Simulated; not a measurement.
**CSF (doublet): one geometry, many settings at a displaced geometry (v2)**

What do other methods and options give for CSF (doublet) at this geometry, and how long do they take?

Computed with an electronic-structure code, Gaussian basis. Level: the settings change from run to run.

26 further runs of the same task are left out: 11 that didn't finish, 15 set aside as unsound or not needed.

### 1 The geometry

The geometry is a PBE0/def2-TZVP stationary point (not a proven minimum) with its atoms shifted at random (size 0.100 Å).

3 atoms, charge 0, spin multiplicity 2.

Atoms are counted from 1 here; the program's logs count them from 0.

Bond lengths: F1–C2 1.300 Å, C2–S3 1.592 Å. Angles: F1–C2–S3 129.6°.

### 2 CCSD on UHF/STO-3G

Input file in.yaml:

```yaml
crystal:
  periodic: [false, false, false]
  atoms:
    - {symbol: F, position_ang: [0.076261, -0.155807, 1.545330]}
    - {symbol: C, position_ang: [-0.088613, 0.470318, 0.417958]}
    - {symbol: S, position_ang: [-0.011992, -0.083853, -1.072159]}
basis:
  gaussian: {orbitals: STO-3G}
magnetization: {spin_polarized: true, initial_magnetization: 1}
correlation: {method: ccsd, electrons: outside_noble_gas, diis_vectors: 4}
```

The run is started by

```console
$ dft run in.yaml --threads 1 --pin off --events-out ev --progress --plain --max-ram 2393MiB
```

The log of the run:

```text
Functional definition: HF
  name "HF"
  cite "Fock, Z. Phys. 61, 126 (1930) doi:10.1007/BF01340294"
  parent pbe
  exchange = exact_x
  correlation = 0
236 factors; integrals over basis functions are off by at most 2.8e-5 eV
mean field evaluation 1: about -14379.0130 eV, gradient 1.9e1 eV
mean field evaluation 2: about -14379.0904 eV, gradient 1.9e1 eV
mean field evaluation 4: about -14381.6120 eV, gradient 2.0e0 eV
mean field evaluation 8: about -14381.7337 eV, gradient 5.8e-1 eV
mean field evaluation 16: about -14382.0376 eV, gradient 1.8e-6 eV
mean field evaluation 32: about -14381.6966 eV, gradient 5.5e-1 eV
mean field evaluation 64: about -14381.2728 eV, gradient 3.2e0 eV
mean field evaluation 96: about -14382.0367 eV, gradient 1.2e-1 eV
mean field evaluation 128: about -14381.7082 eV, gradient 1.7e0 eV
mean field evaluation 160: about -14367.6434 eV, gradient 1.5e1 eV
mean field evaluation 192: about -14379.4790 eV, gradient 3.7e-1 eV
mean field evaluation 224: about -14378.5565 eV, gradient 1.5e-3 eV
mean field evaluation 256: about -14377.7027 eV, gradient 9.6e0 eV
mean field evaluation 288: about -14379.4861 eV, gradient 9.0e-4 eV
mean field -14382.03757137 eV, -528.5301322525 hartree, gradient 2.0e-6 eV, S^2 1.211553; 8 other end points of the search recorded, 0 dependent functions left out
determinant -14382.03757137 eV, -528.5301322525 hartree, with singles and doubles -14385.36867986 eV, -528.6525482319 hartree
determinant -14380.76952436 eV, -528.4835323844 hartree, with singles and doubles -14383.25510761 eV, -528.5748758843 hartree
determinant -14379.48606659 eV, -528.4363661815 hartree, with singles and doubles -14383.29295103 eV, -528.5762666043 hartree
determinant -14378.55653309 eV, -528.4022064554 hartree, with singles and doubles -14380.88457922 eV, -528.4877605725 hartree
7 core orbitals not correlated: weight in the atoms' cores, before any rotation towards them, 1.000 or more for the frozen orbitals, at most 0.000 for the correlated occupied ones
reference -14382.03757137 eV, -528.5301322525 hartree; 9, 8 occupied and 3, 4 virtual orbitals, 236 factors
second order -2.14564853 eV of doubles, -0.00000000 eV of singles
cycle   1  -3.33700854 eV  change   -5.9e-3 eV  update   6.5e-3
cycle   2  -3.34694841 eV  change   -9.9e-3 eV  update   5.0e-3
cycle   3  -3.35140036 eV  change   -4.5e-3 eV  update   2.5e-3
cycle   4  -3.35664474 eV  change   -5.2e-3 eV  update   1.5e-3
cycle   5  -3.36157043 eV  change   -4.9e-3 eV  update   6.8e-4
cycle   6  -3.36262920 eV  change   -1.1e-3 eV  update   3.2e-4
cycle   7  -3.36301863 eV  change   -3.9e-4 eV  update   1.5e-4
cycle   8  -3.36294100 eV  change    7.8e-5 eV  update   9.1e-5
cycle   9  -3.36290801 eV  change    3.3e-5 eV  update   5.2e-5
cycle  10  -3.36285000 eV  change    5.8e-5 eV  update   2.9e-5
cycle  11  -3.36284269 eV  change    7.3e-6 eV  update   1.5e-5
cycle  12  -3.36285693 eV  change   -1.4e-5 eV  update   8.8e-6
cycle  13  -3.36286570 eV  change   -8.8e-6 eV  update   5.5e-6
cycle  14  -3.36287523 eV  change   -9.5e-6 eV  update   3.1e-6
Total energy: -14385.40044659 eV, -528.6537156377 hartree
```

Run time: 3.2 s. Hardware: 1 thread of AMD EPYC, shared host.

From the report: ⟨S²⟩ of the determinant 1.212 (pure doublet: 0.75); correlation -3.3629 eV; T1 0.071; largest double amplitude 0.20.

### 3 NEVPT2(1,2)/cc-pVDZ

Input file in.yaml:

```yaml
crystal:
  periodic: [false, false, false]
  atoms:
    - {symbol: F, position_ang: [0.076261, -0.155807, 1.545330]}
    - {symbol: C, position_ang: [-0.088613, 0.470318, 0.417958]}
    - {symbol: S, position_ang: [-0.011992, -0.083853, -1.072159]}
basis:
  gaussian: {orbitals: cc-pVDZ}
magnetization: {spin_polarized: false, initial_magnetization: 1}
hamiltonian: {pseudopotentials: {relativity: scalar}}
correlation: {method: sc_nevpt2, electrons: outside_noble_gas, active_space: {window: {electrons: 1, orbitals: 2}}}
```

Same command.

The log of the run:

```text
Functional definition: HF
  name "HF"
  cite "Fock, Z. Phys. 61, 126 (1930) doi:10.1007/BF01340294"
  parent pbe
  exchange = exact_x
  correlation = 0
455 factors; integrals over basis functions are off by at most 8.4e-4 eV
mean field evaluation 1: about -14578.6089 eV, gradient 2.1e1 eV
mean field evaluation 2: about -14578.6157 eV, gradient 2.1e1 eV
mean field evaluation 4: about -14579.9401 eV, gradient 3.8e0 eV
mean field evaluation 8: about -14580.0558 eV, gradient 6.5e-1 eV
mean field evaluation 16: about -14580.0665 eV, gradient 1.6e-6 eV
mean field -14580.06652234 eV, -535.8075619719 hartree, gradient 1.6e-6 eV, S^2 0.750000; 1 other end points of the search recorded, 0 dependent functions left out
reference -14580.06652234 eV, -535.8075619719 hartree; 16, 15 occupied and 30, 31 virtual orbitals, 455 factors
state -14580.06652234 eV, -535.8075619719 hartree
state -14580.06652234 eV, -535.8075619719 hartree; corrected -14591.69951667 eV, -536.2350666285 hartree
WARN: 1 active orbitals are nearly empty or full. The corrections depend on them more than the energy does, and are more stable in an active space without them
Total energy: -14591.69951667 eV, -536.2350666285 hartree
Relativity: scalar
```

Wall time 4.1 s (1 thread of AMD EPYC, shared host).

From the report: 1 determinant; active occupations 1.00, 0.00. The report marks this result as in doubt.

### 4 HF/cc-pVDZ

Input file in.yaml:

```yaml
crystal:
  periodic: [false, false, false]
  atoms:
    - {symbol: F, position_ang: [0.076261, -0.155807, 1.545330]}
    - {symbol: C, position_ang: [-0.088613, 0.470318, 0.417958]}
    - {symbol: S, position_ang: [-0.011992, -0.083853, -1.072159]}
basis:
  gaussian: {orbitals: cc-pVDZ}
magnetization: {spin_polarized: true, initial_magnetization: 1}
hamiltonian: {xc: hf}
accuracy: high
output: {orbitals: {seedname: orbitals}}
```

Launched as before.

The log of the run:

```text
Functional definition: HF
  name "HF"
  cite "Fock, Z. Phys. 61, 126 (1930) doi:10.1007/BF01340294"
  parent pbe
  exchange = exact_x
  correlation = 0
932 factors; integrals over basis functions are off by at most 3.3e-9 eV
mean field evaluation 1: about -14549.8870 eV, gradient 1.6e1 eV
mean field evaluation 2: about -14549.8939 eV, gradient 1.6e1 eV
mean field evaluation 4: about -14551.3787 eV, gradient 2.6e0 eV
mean field evaluation 8: about -14551.5042 eV, gradient 3.7e-1 eV
mean field evaluation 16: about -14551.5623 eV, gradient 3.6e-2 eV
mean field evaluation 32: about -14551.5181 eV, gradient 4.2e-1 eV
mean field evaluation 64: about -14551.4570 eV, gradient 9.7e-1 eV
mean field evaluation 96: about -14551.5624 eV, gradient 9.8e-8 eV
mean field -14551.56241865 eV, -534.7600554821 hartree, gradient 9.8e-8 eV, S^2 0.959639; 1 other end points of the search recorded, 0 dependent functions left out
reference -14551.56241865 eV, -534.7600554821 hartree; 16, 15 occupied and 30, 31 virtual orbitals, 932 factors
Total energy: -14551.56241865 eV, -534.7600554821 hartree
```

Wall time 3.7 s (1 thread of AMD EPYC, shared host).

From the report: ⟨S²⟩ of the determinant 0.960 (pure doublet: 0.75).

### 5 NEVPT2(9,5)/def2-SVP

Input file in.yaml:

```yaml
crystal:
  periodic: [false, false, false]
  atoms:
    - {symbol: F, position_ang: [0.076261, -0.155807, 1.545330]}
    - {symbol: C, position_ang: [-0.088613, 0.470318, 0.417958]}
    - {symbol: S, position_ang: [-0.011992, -0.083853, -1.072159]}
basis:
  gaussian: {orbitals: def2-SVP}
magnetization: {spin_polarized: false, initial_magnetization: 1}
correlation: {method: sc_nevpt2, electrons: valence, active_space: {window: {electrons: 9, orbitals: 5}}}
scf: {lower_state_search: light}
```

Launched as before.

The log of the run:

```text
Functional definition: HF
  name "HF"
  cite "Fock, Z. Phys. 61, 126 (1930) doi:10.1007/BF01340294"
  parent pbe
  exchange = exact_x
  correlation = 0
437 factors; integrals over basis functions are off by at most 1.0e-3 eV
mean field evaluation 1: about -14543.1367 eV, gradient 2.1e1 eV
mean field evaluation 2: about -14543.1895 eV, gradient 2.1e1 eV
mean field evaluation 4: about -14544.4803 eV, gradient 3.9e0 eV
mean field evaluation 8: about -14544.5813 eV, gradient 1.1e0 eV
mean field evaluation 16: about -14544.6096 eV, gradient 2.4e-6 eV
mean field -14544.60955375 eV, -534.5045424098 hartree, gradient 2.4e-6 eV, S^2 0.750000; 1 other end points of the search recorded, 0 dependent functions left out
reference -14544.60955375 eV, -534.5045424098 hartree; 16, 15 occupied and 30, 31 virtual orbitals, 437 factors
state -14544.60955375 eV, -534.5045424098 hartree
state -14544.60955375 eV, -534.5045424098 hartree; corrected -14555.66240340 eV, -534.9107271425 hartree
WARN: 4 active orbitals are nearly empty or full. The corrections depend on them more than the energy does, and are more stable in an active space without them
Total energy: -14555.66240340 eV, -534.9107271425 hartree
```

It took 4.9 s on 1 thread of AMD EPYC, shared host.

From the report: 3 determinants; active occupations 2.00, 2.00, 2.00, 2.00, 1.00. The report marks this result as in doubt.

### 6 CASSCF(5,3)/cc-pVDZ

Input file in.yaml:

```yaml
crystal:
  periodic: [false, false, false]
  atoms:
    - {symbol: F, position_ang: [0.076261, -0.155807, 1.545330]}
    - {symbol: C, position_ang: [-0.088613, 0.470318, 0.417958]}
    - {symbol: S, position_ang: [-0.011992, -0.083853, -1.072159]}
basis:
  gaussian: {orbitals: cc-pVDZ}
magnetization: {spin_polarized: false, initial_magnetization: 1}
correlation: {active_space: {window: {electrons: 5, orbitals: 3}}}
```

Same command.

The log of the run:

```text
Functional definition: HF
  name "HF"
  cite "Fock, Z. Phys. 61, 126 (1930) doi:10.1007/BF01340294"
  parent pbe
  exchange = exact_x
  correlation = 0
455 factors; integrals over basis functions are off by at most 8.4e-4 eV
mean field evaluation 1: about -14549.8867 eV, gradient 2.1e1 eV
mean field evaluation 2: about -14549.8935 eV, gradient 2.1e1 eV
mean field evaluation 4: about -14551.2209 eV, gradient 3.8e0 eV
mean field evaluation 8: about -14551.3368 eV, gradient 6.5e-1 eV
mean field evaluation 16: about -14551.3473 eV, gradient 1.6e-6 eV
mean field -14551.34733559 eV, -534.7521513254 hartree, gradient 1.6e-6 eV, S^2 0.750000; 1 other end points of the search recorded, 0 dependent functions left out
reference -14551.34733559 eV, -534.7521513254 hartree; 16, 15 occupied and 30, 31 virtual orbitals, 455 factors
state -14551.34733559 eV, -534.7521513254 hartree
Total energy: -14551.34733559 eV, -534.7521513254 hartree
```

It took 5.5 s on 1 thread of AMD EPYC, shared host.

From the report: 3 determinants; active occupations 2.00, 2.00, 1.00. 

(Continued in part 2 of 2.)
